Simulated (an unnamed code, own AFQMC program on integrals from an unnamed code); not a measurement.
# BSiH₂ (doublet): quantum Monte Carlo beside coupled cluster at scale of all distances = 1.000, cc-pVDZ

Aim: compute BSiH₂ (doublet) with auxiliary-field quantum Monte Carlo on the same integrals as coupled cluster, and set the energies side by side.

The runs use the unnamed code, Gaussian basis, and an in-house AFQMC program on its integrals; all values are calculated; cc-pVDZ, frozen cores.

Plan: PBE (unrestricted); r2SCAN (unrestricted); PBE0 (unrestricted); B3LYP (unrestricted); wB97M-V (unrestricted); B2PLYP (unrestricted); CCSD(T) on UHF; CCSDT(Q) on UHF; Phaseless AFQMC, single-determinant trial on UHF; Free-projection AFQMC, CISD trial on UHF; CCSD(T) on ROHF; CCSDT(Q) on ROHF; Phaseless AFQMC, CISD trial on ROHF; Phaseless AFQMC, single-determinant trial on ROHF; Free-projection AFQMC, CISD trial on ROHF.

4 further runs of the same task are left out: 4 that didn't finish.

## Step 1: The system

The geometry derives from a PBE0/def2-TZVP stationary point (not a proven minimum). All distances are scaled together.

4 atoms, charge 0, spin multiplicity 2.

Atoms are counted from 1 here; the program's logs count them from 0.

Bond lengths: Si1–B2 1.954 Å, Si1–H3 1.501 Å, Si1–H4 1.501 Å. Angles: B2–Si1–H3 102.8°, B2–Si1–H4 102.8°, H3–Si1–H4 107.0°.

## Step 2: PBE (unrestricted)

in.yaml reads:

```yaml
crystal:
  periodic: [false, false, false]
  atoms:
    - {symbol: Si, position_ang: [-0.085001, 0.000000, 0.494288]}
    - {symbol: B, position_ang: [0.088473, -0.000001, -1.451856]}
    - {symbol: H, position_ang: [0.709774, -1.206838, 0.899706]}
    - {symbol: H, position_ang: [0.709775, 1.206839, 0.899704]}
basis:
  gaussian: {orbitals: cc-pVDZ}
magnetization: {spin_polarized: true, initial_magnetization: 1}
hamiltonian: {xc: {name: PBE}}
output: {orbitals: {seedname: orbitals}}
```

Run with:

```bash
> dft run in.yaml --threads 1 --pin off --events-out ev --progress --plain --max-ram 1382MiB
```

What it wrote:

```text
Functional definition: PBE
  name "PBE"
  cite "Perdew, Burke & Ernzerhof, Phys. Rev. Lett. 77, 3865 (1996) doi:10.1103/PhysRevLett.77.3865"
  parent pbe
  parameter kappa = 0.804
  parameter beta = 0.06672455060314922
  exchange = pbe_x(kappa = kappa, mu = beta*pi^2/3)
  correlation = pbe_c(beta = beta)
508 factors; their error is unknown
mean field evaluation 1: about -8575.0904 eV, gradient 8.7e0 eV
mean field evaluation 2: about -8575.4426 eV, gradient 6.8e0 eV
mean field evaluation 4: about -8575.8981 eV, gradient 1.1e0 eV
mean field evaluation 8: about -8575.9113 eV, gradient 3.1e-2 eV
mean field evaluation 16: about -8575.8927 eV, gradient 3.7e-4 eV
mean field evaluation 32: about -8574.1416 eV, gradient 5.5e0 eV
mean field -8575.89273215 eV, -315.1582449578 hartree, gradient 1.2e-5 eV, S^2 0.757277; 7 other end points of the search recorded, 0 dependent functions left out
reference -8575.89276225 eV, -315.1582460639 hartree; 11, 10 occupied and 31, 32 virtual orbitals, 508 factors
Total energy: -8575.89276225 eV, -315.1582460639 hartree
```

Run time: 2.4 s. Hardware: 1 thread of Arm Neoverse V2, shared host.

From the report: ⟨S²⟩ of the determinant 0.757 (pure doublet: 0.75).

## Step 3: r2SCAN (unrestricted)

Changes to in.yaml since step 2:

```diff
@@ -10,3 +10,2 @@
 magnetization: {spin_polarized: true, initial_magnetization: 1}
-hamiltonian: {xc: {name: PBE}}
-output: {orbitals: {seedname: orbitals}}
+hamiltonian: {xc: {name: r2SCAN}}
```

Same command.

What it wrote:

```text
Functional definition: r2SCAN
  name "r2SCAN"
  cite "Furness, Kaplan, Ning, Perdew & Sun, J. Phys. Chem. Lett. 11, 8208 (2020) doi:10.1021/acs.jpclett.0c02405"
  cite "Furness, Kaplan, Ning, Perdew & Sun, J. Phys. Chem. Lett. 11, 9248 (2020) doi:10.1021/acs.jpclett.0c03077"
  parent r2scan
  parameter k0 = 0.174
  parameter k1 = 0.065
  parameter a1 = 4.9479
  exchange = r2scan_x(k0 = k0, k1 = k1, a1 = a1)
  correlation = r2scan_c
508 factors; their error is unknown
mean field evaluation 1: about -8579.2946 eV, gradient 7.6e0 eV
mean field evaluation 2: about -8579.4184 eV, gradient 7.1e0 eV
mean field evaluation 4: about -8579.9312 eV, gradient 8.8e-1 eV
mean field evaluation 8: about -8579.9412 eV, gradient 3.9e-2 eV
mean field evaluation 16: about -8579.9226 eV, gradient 3.9e-3 eV
mean field evaluation 32: about -8579.8951 eV, gradient 3.6e-1 eV
mean field -8579.92261378 eV, -315.3063403760 hartree, gradient 1.5e-5 eV, S^2 0.766538; 3 other end points of the search recorded, 0 dependent functions left out
reference -8579.92262343 eV, -315.3063407307 hartree; 11, 10 occupied and 31, 32 virtual orbitals, 508 factors
Total energy: -8579.92262343 eV, -315.3063407307 hartree
```

It took 4.2 s on 1 thread of Arm Neoverse V2, shared host.

From the report: ⟨S²⟩ of the determinant 0.767 (pure doublet: 0.75).

## Step 4: PBE0 (unrestricted)

Changes to in.yaml since step 3:

```diff
@@ -10,2 +10,3 @@
 magnetization: {spin_polarized: true, initial_magnetization: 1}
-hamiltonian: {xc: {name: r2SCAN}}
+hamiltonian: {xc: {name: PBE0}}
+output: {orbitals: {seedname: orbitals}}
```

The command is unchanged.

What it wrote (excerpt; [...] marks lines left out):

```text
Functional definition: PBE0
  name "PBE0"
  cite "Adamo & Barone, J. Chem. Phys. 110, 6158 (1999) doi:10.1063/1.478522"
  cite "Perdew, Burke & Ernzerhof, Phys. Rev. Lett. 77, 3865 (1996) doi:10.1103/PhysRevLett.77.3865"
  parent pbe
[...]
402 factors; integrals over basis functions are off by at most 9.7e-4 eV
[...]
mean field -8576.73965134 eV, -315.1893686638 hartree, gradient 2.6e-5 eV, S^2 0.800855; 3 other end points of the search recorded, 0 dependent functions left out
reference -8576.73967391 eV, -315.1893694931 hartree; 11, 10 occupied and 31, 32 virtual orbitals, 402 factors
Total energy: -8576.73967391 eV, -315.1893694931 hartree
```

Wall time 1.8 s (1 thread of Arm Neoverse V2, shared host).

From the report: ⟨S²⟩ of the determinant 0.801 (pure doublet: 0.75).

## Step 5: B3LYP (unrestricted)

Changes to in.yaml since step 4:

```diff
@@ -10,3 +10,2 @@
 magnetization: {spin_polarized: true, initial_magnetization: 1}
-hamiltonian: {xc: {name: PBE0}}
-output: {orbitals: {seedname: orbitals}}
+hamiltonian: {xc: {name: B3LYP}}
```

The command is unchanged.

What it wrote (excerpt; [...] marks lines left out):

```text
Functional definition: B3LYP
  name "B3LYP"
  cite "Stephens, Devlin, Chabalowski & Frisch, J. Phys. Chem. 98, 11623 (1994) doi:10.1021/j100096a001"
  cite "Becke, Phys. Rev. A 38, 3098 (1988) doi:10.1103/PhysRevA.38.3098"
  cite "Lee, Yang & Parr, Phys. Rev. B 37, 785 (1988) doi:10.1103/PhysRevB.37.785"
  cite "Vosko, Wilk & Nusair, Can. J. Phys. 58, 1200 (1980) doi:10.1139/p80-159"
[...]
402 factors; integrals over basis functions are off by at most 9.7e-4 eV
[...]
mean field -8581.84439080 eV, -315.3769643787 hartree, gradient 1.9e-5 eV, S^2 0.775690; 3 other end points of the search recorded, 0 dependent functions left out
reference -8581.84459602 eV, -315.3769719205 hartree; 11, 10 occupied and 31, 32 virtual orbitals, 402 factors
Total energy: -8581.84459602 eV, -315.3769719205 hartree
```

Wall time 1.4 s (1 thread of Arm Neoverse V2, shared host).

From the report: ⟨S²⟩ of the determinant 0.776 (pure doublet: 0.75).

## Step 6: wB97M-V (unrestricted)

Changes to in.yaml since step 5:

```diff
@@ -10,2 +10,3 @@
 magnetization: {spin_polarized: true, initial_magnetization: 1}
-hamiltonian: {xc: {name: B3LYP}}
+hamiltonian: {xc: {name: wB97M-V}}
+output: {orbitals: {seedname: orbitals}}
```

The command is unchanged.

What it wrote (excerpt; [...] marks lines left out):

```text
Functional definition: wB97M-V
  name "wB97M-V"
  cite "Mardirossian & Head-Gordon, J. Chem. Phys. 144, 214110 (2016) doi:10.1063/1.4952647"
  cite "Becke, J. Chem. Phys. 107, 8554 (1997) doi:10.1063/1.475007"
  cite "Vydrov & Van Voorhis, J. Chem. Phys. 133, 244103 (2010) doi:10.1063/1.3521275"
  # Of w^i u^j: cxij and so on, Table III.
[...]
  gx(w, u) = 1 - cx + cx01*u + cx10*w
  gss(w, u) = css00 + css04*u^4 + css10*w + css20*w^2 + css43*w^4*u^3
  gos(w, u) = cos00 + cos10*w + (cos20 + cos21*u)*w^2 + (cos60 + cos61*u)*w^6
[...]
      + integral(e_c_pw_mod_opposite_spin*gos(b97_w_opposite, b97_u_opposite)) + vv10(b, c)
402 factors; integrals over basis functions are off by at most 9.7e-4 eV
149 factors; integrals over basis functions are off by at most 3.9e-6 eV
[...]
mean field -8579.88625409 eV, -315.3050041821 hartree, gradient 2.9e-5 eV, S^2 0.757289; 3 other end points of the search recorded, 0 dependent functions left out
reference -8579.88628754 eV, -315.3050054115 hartree; 11, 10 occupied and 31, 32 virtual orbitals, 402 factors
Total energy: -8579.88628754 eV, -315.3050054115 hartree
```

Run time: 6.5 s. Hardware: 1 thread of Arm Neoverse V2, shared host.

From the report: ⟨S²⟩ of the determinant 0.757 (pure doublet: 0.75).

## Step 7: B2PLYP (unrestricted)

Changes to in.yaml since step 6:

```diff
@@ -10,3 +10,3 @@
 magnetization: {spin_polarized: true, initial_magnetization: 1}
-hamiltonian: {xc: {name: wB97M-V}}
-output: {orbitals: {seedname: orbitals}}
+hamiltonian: {xc: {name: B2PLYP}}
+correlation: {electrons: outside_noble_gas}
```

Launched as before.

What it wrote (excerpt; [...] marks lines left out):

```text
Functional definition: B2PLYP
  name "B2PLYP"
  cite "Grimme, J. Chem. Phys. 124, 034108 (2006) doi:10.1063/1.2148954"
  cite "Becke, Phys. Rev. A 38, 3098 (1988) doi:10.1103/PhysRevA.38.3098"
  cite "Lee, Yang & Parr, Phys. Rev. B 37, 785 (1988) doi:10.1103/PhysRevB.37.785"
[...]
402 factors; integrals over basis functions are off by at most 9.7e-4 eV
[...]
mean field -8575.31873674 eV, -315.1371510154 hartree, gradient 4.0e-6 eV, S^2 0.954504; 4 other end points of the search recorded, 0 dependent functions left out
6 core orbitals not correlated: weight in the atoms' cores, before any rotation towards them, 1.000 or more for the frozen orbitals, at most 0.000 for the correlated occupied ones
reference -8575.31886729 eV, -315.1371558129 hartree; 5, 4 occupied and 31, 32 virtual orbitals, 402 factors
second order -5.00041910 eV of doubles, -0.00000000 eV of singles
Total energy: -8576.66898044 eV, -315.1867715563 hartree
```

It took 2 s on 1 thread of Arm Neoverse V2, shared host.

From the report: ⟨S²⟩ of the determinant 0.955 (pure doublet: 0.75).

## Step 8: CCSD(T) on UHF

Changes to in.yaml since step 7:

```diff
@@ -10,3 +10,2 @@
 magnetization: {spin_polarized: true, initial_magnetization: 1}
-hamiltonian: {xc: {name: B2PLYP}}
-correlation: {electrons: outside_noble_gas}
+correlation: {method: ccsd_t, electrons: outside_noble_gas, hamiltonian_folder: ham}
```

Same command.

What it wrote (excerpt; [...] marks lines left out):

```text
Functional definition: HF
  name "HF"
  cite "Fock, Z. Phys. 61, 126 (1930) doi:10.1007/BF01340294"
  parent pbe
[...]
402 factors; integrals over basis functions are off by at most 9.7e-4 eV
[...]
mean field -8561.07390193 eV, -314.6136629918 hartree, gradient 3.0e-6 eV, S^2 1.435672; 23 other end points of the search recorded, 0 dependent functions left out
determinant -8561.07390193 eV, -314.6136629918 hartree, with singles and doubles -8565.81169293 eV, -314.7877735997 hartree
determinant -8561.06179514 eV, -314.6132180752 hartree, with singles and doubles -8565.88343466 eV, -314.7904100593 hartree
determinant -8560.67613698 eV, -314.5990453993 hartree, with singles and doubles -8564.87172953 eV, -314.7532305817 hartree
determinant -8560.41156782 eV, -314.5893226621 hartree, with singles and doubles -8564.90266762 eV, -314.7543675356 hartree
[...]
determinant -8558.76639429 eV, -314.5288636498 hartree, with singles and doubles -8563.24568075 eV, -314.6934743911 hartree
determinant -8558.15644925 eV, -314.5064485833 hartree, with singles and doubles -8563.48909671 eV, -314.7024197628 hartree
determinant -8561.07390193 eV, -314.6136629918 hartree, with singles and doubles -8565.86713232 eV, -314.7898109593 hartree
determinant -8561.06179514 eV, -314.6132180752 hartree, with singles and doubles -8565.92916894 eV, -314.7920907631 hartree
6 core orbitals not correlated: weight in the atoms' cores, before any rotation towards them, 1.000 or more for the frozen orbitals, at most 0.000 for the correlated occupied ones
reference -8561.06179514 eV, -314.6132180752 hartree; 5, 4 occupied and 31, 32 virtual orbitals, 402 factors
second order -3.48655920 eV of doubles, -0.00000000 eV of singles
cycle   1  -4.86737421 eV  change   -4.1e-7 eV  update   3.0e-6
perturbative correction -0.22319082 eV, -0.0082021113 hartree
Total energy: -8566.15236017 eV, -314.8002928895 hartree
```

Run time: 5.5 s. Hardware: 1 thread of Arm Neoverse V2, shared host.

From the report: ⟨S²⟩ of the determinant 1.252 (pure doublet: 0.75); correlation -5.0906 eV; T1 0.085; largest double amplitude 0.16. The determinant is far from a pure spin state, so its energy mixes those of several spin states (harmless only where they are near-degenerate, as at dissociation).

This run also writes the integrals to the folder ham.

## Step 9: CCSDT(Q) on UHF

Changes to in.yaml since step 8:

```diff
@@ -10,2 +10,2 @@
 magnetization: {spin_polarized: true, initial_magnetization: 1}
-correlation: {method: ccsd_t, electrons: outside_noble_gas, hamiltonian_folder: ham}
+correlation: {method: ccsdt_q, electrons: outside_noble_gas}
```

Same command.

What it wrote (excerpt; [...] marks lines left out):

```text
Functional definition: HF
  name "HF"
  cite "Fock, Z. Phys. 61, 126 (1930) doi:10.1007/BF01340294"
  parent pbe
[...]
801 factors; integrals over basis functions are off by at most 1.6e-7 eV
[...]
mean field -8561.07393392 eV, -314.6136641673 hartree, gradient 1.9e-6 eV, S^2 1.435674; 23 other end points of the search recorded, 0 dependent functions left out
determinant -8561.07393392 eV, -314.6136641673 hartree, with singles and doubles -8565.81171221 eV, -314.7877743082 hartree
determinant -8561.06182442 eV, -314.6132191512 hartree, with singles and doubles -8565.88345104 eV, -314.7904106615 hartree
determinant -8560.67617090 eV, -314.5990466459 hartree, with singles and doubles -8564.87175240 eV, -314.7532314219 hartree
determinant -8560.41159674 eV, -314.5893237247 hartree, with singles and doubles -8564.90268389 eV, -314.7543681335 hartree
[...]
determinant -8558.15648396 eV, -314.5064498588 hartree, with singles and doubles -8563.48911453 eV, -314.7024204175 hartree
determinant -8561.07393392 eV, -314.6136641673 hartree, with singles and doubles -8565.86715319 eV, -314.7898117266 hartree
determinant -8561.06182442 eV, -314.6132191512 hartree, with singles and doubles -8565.92918731 eV, -314.7920914382 hartree
6 core orbitals not correlated: weight in the atoms' cores, before any rotation towards them, 1.000 or more for the frozen orbitals, at most 0.000 for the correlated occupied ones
reference -8561.06182442 eV, -314.6132191512 hartree; 5, 4 occupied and 31, 32 virtual orbitals, 801 factors
second order -3.48658026 eV of doubles, -0.00000000 eV of singles
cycle   1  -4.20605285 eV  change   -7.2e-1 eV  update   9.6e-2
[...]
cycle  28  -5.18830911 eV  change    3.0e-7 eV  update   7.8e-7
perturbative correction -0.02314848 eV, -0.0008506911 hartree
Total energy: -8566.27328201 eV, -314.8047366855 hartree
```

Wall time 20 s (1 thread of Arm Neoverse V2, shared host); peak memory 0.25 GiB.

From the report: ⟨S²⟩ of the determinant 1.252 (pure doublet: 0.75); correlation -5.2115 eV; T1 0.109; largest double amplitude 0.22. The determinant is far from a pure spin state, so its energy mixes those of several spin states (harmless only where they are near-degenerate, as at dissociation).

## Step 10: Phaseless AFQMC, single-determinant trial on UHF

It reads the integrals that the CCSD(T) run on this determinant wrote.

Run with:

```bash
> afqmc ham --method phaseless --trial hf --walkers 120 --populations 1 --least-time 40 --time-step 0.005 --steps-per-block 20 --equilibration-blocks 112 --max-blocks 600 --target-error 0.00108 --factor-cut 1e-05 --start spin_pure --seed 4416 --taylor-order 6
```

What it wrote:

```text
orbitals 36  electrons 5 4  factors 272 of 402
reference energy -314.61321808 Eh
CCSD correlation -0.17887224 Eh in 21 cycles, weight of the determinant in the CISD state 0.7351
energy of the start -314.618817 Eh
 block  time / (1/Eh)  mean weight  energy / Eh
     1     0.100  1.0011  -314.645472
     2     0.200  0.9995  -314.667951
     3     0.300  0.9999  -314.684591
     4     0.400  1.0031  -314.701604
     5     0.500  1.0003  -314.707969
     6     0.600  1.0008  -314.717510
     7     0.700  0.9997  -314.728319
     8     0.800  1.0012  -314.733235
     9     0.900  0.9994  -314.733833
    10     1.000  1.0009  -314.746387
    18     1.800  1.0017  -314.791917
    35     3.500  0.9977  -314.783856
    52     5.200  1.0002  -314.802491
    69     6.900  1.0004  -314.811126
    86     8.600  0.9987  -314.810617
   103    10.300  0.9992  -314.797871
   120    12.000  1.0006  -314.795043
   137    13.700  1.0006  -314.802779
   154    15.400  0.9984  -314.803431
   171    17.100  0.9997  -314.797729
   188    18.800  1.0019  -314.788178
   205    20.500  1.0017  -314.827225
   222    22.200  0.9982  -314.801996
   239    23.900  0.9986  -314.784365
   256    25.600  1.0004  -314.804814
   273    27.300  1.0006  -314.797241
   290    29.000  1.0010  -314.792416
   307    30.700  1.0012  -314.806987
   324    32.400  0.9999  -314.789265
   341    34.100  0.9993  -314.816740
   358    35.800  1.0011  -314.795965
   375    37.500  1.0010  -314.794831
   392    39.200  1.0017  -314.806391
   409    40.900  0.9991  -314.799921
   426    42.600  0.9997  -314.800502
   443    44.300  1.0015  -314.784188
   460    46.000  0.9979  -314.814890
   477    47.700  1.0001  -314.798401
   494    49.400  0.9995  -314.781542
   511    51.100  1.0008  -314.790489
   528    52.800  0.9986  -314.817323
   545    54.500  0.9996  -314.809797
   562    56.200  1.0005  -314.785383
   579    57.900  0.9995  -314.795206
   596    59.600  0.9988  -314.803325
   613    61.300  1.0003  -314.799536
   630    63.000  1.0010  -314.802069
   647    64.700  1.0006  -314.805901
   664    66.400  0.9994  -314.801347
   681    68.100  0.9998  -314.799716
   698    69.800  0.9979  -314.807577
blocks merged  error / Eh  count
     1  0.000431  600
     2  0.000575  300
     4  0.000757  150
     8  0.000963  75
    16  0.001145  37
    32  0.001189  18
    64  0.001347  9
energy -314.800059 +/- 0.001189 Eh
```

Energy -8566.1460 ± 0.0324 eV. Caveats: constraint bias not in the error.

## Step 11: Free-projection AFQMC, CISD trial on UHF

It reads the integrals that the CCSD(T) run on this determinant wrote.

Run with:

```bash
> afqmc ham --method free --trial cisd --walkers 60 --time-step 0.03 --max-blocks 80 --target-error 0.00036 --factor-cut 1e-05 --seed 955 --times 0,0.3,0.6,1.2,1.8,2.4,3.6,4.8,6 --taylor-order 8
```

What it wrote:

```text
orbitals 36  electrons 5 4  factors 272 of 402
reference energy -314.61321808 Eh
CCSD correlation -0.17887224 Eh in 21 cycles, weight of the determinant in the CISD state 0.7351
repeat  energy at the last time / Eh  error
    10  -314.801922  0.003480
    20  -314.802316  0.001885
    30  -314.802372  0.001413
    40  -314.802862  0.001279
    50  -314.803102  0.001164
    60  -314.802770  0.001089
    70  -314.803301  0.001038
    80  -314.803175  0.000989
time / (1/Eh)  energy / Eh  error  mean overlap
  0.00  -314.792421  0.000219  1.3613
  0.30  -314.796109  0.000214  1.3743
  0.60  -314.798394  0.000314  1.3835
  1.20  -314.801388  0.000395  1.3825
  1.80  -314.802649  0.000510  1.3674
  2.40  -314.803038  0.000611  1.3502
  3.60  -314.804748  0.000630  1.3141
  4.80  -314.803766  0.000966  1.3133
  6.00  -314.803175  0.000989  1.3201
energy -314.803175 +/- 0.000989 Eh
```

Energy -8566.2308 ± 0.0269 eV. Caveats: remainder of the start not in the error; start is not spin pure; error above the target.

## Step 12: CCSD(T) on ROHF

Changes to in.yaml since step 9:

```diff
@@ -9,3 +9,3 @@
   gaussian: {orbitals: cc-pVDZ}
-magnetization: {spin_polarized: true, initial_magnetization: 1}
-correlation: {method: ccsdt_q, electrons: outside_noble_gas}
+magnetization: {spin_polarized: false, initial_magnetization: 1}
+correlation: {method: ccsd_t, electrons: outside_noble_gas, hamiltonian_folder: ham}
```

Run with:

```bash
> dft run in.yaml --threads 1 --pin off --events-out ev --progress --plain --max-ram 1382MiB
```

What it wrote (excerpt; [...] marks lines left out):

```text
Functional definition: HF
  name "HF"
  cite "Fock, Z. Phys. 61, 126 (1930) doi:10.1007/BF01340294"
  parent pbe
[...]
402 factors; integrals over basis functions are off by at most 9.7e-4 eV
[...]
mean field -8560.57882490 eV, -314.5954692463 hartree, gradient 3.0e-6 eV, S^2 0.750000; 8 other end points of the search recorded, 0 dependent functions left out
[...]
determinant -8560.57882490 eV, -314.5954692463 hartree, with singles and doubles -8565.93915934 eV, -314.7924579037 hartree
determinant -8560.36665525 eV, -314.5876721556 hartree, with singles and doubles -8565.82237745 eV, -314.7881662484 hartree
determinant -8560.33842401 eV, -314.5866346766 hartree, with singles and doubles -8565.91144545 eV, -314.7914394371 hartree
determinant -8558.95877802 eV, -314.5359336216 hartree, with singles and doubles -8564.68609599 eV, -314.7464086750 hartree
determinant -8557.87399275 eV, -314.4960684983 hartree, with singles and doubles -8563.59365603 eV, -314.7062622467 hartree
determinant -8560.57882490 eV, -314.5954692463 hartree, with singles and doubles -8565.94545991 eV, -314.7926894454 hartree
determinant -8560.36665525 eV, -314.5876721556 hartree, with singles and doubles -8565.94330297 eV, -314.7926101792 hartree
determinant -8560.33842401 eV, -314.5866346766 hartree, with singles and doubles -8565.95376195 eV, -314.7929945397 hartree
unrestricted determinant -8561.07390194 eV, -314.6136629918 hartree, S^2 1.4357
6 core orbitals not correlated: weight in the atoms' cores, before any rotation towards them, 1.000 or more for the frozen orbitals, at most 0.000 for the correlated occupied ones
reference -8560.57882490 eV, -314.5954692463 hartree; 5, 4 occupied and 31, 32 virtual orbitals, 402 factors
second order -4.21781184 eV of doubles, -0.05546624 eV of singles
cycle   1  -5.36663528 eV  change   -2.7e-7 eV  update   4.9e-6
perturbative correction -0.25619188 eV, -0.0094148778 hartree
Total energy: -8566.20165206 eV, -314.8021043331 hartree
```

It took 3.4 s on 1 thread of Arm Neoverse V2, shared host.

From the report: correlation -5.6228 eV; T1 0.045; largest double amplitude 0.16.

This run also writes the integrals to the folder ham.

[end of part 1 of 2]
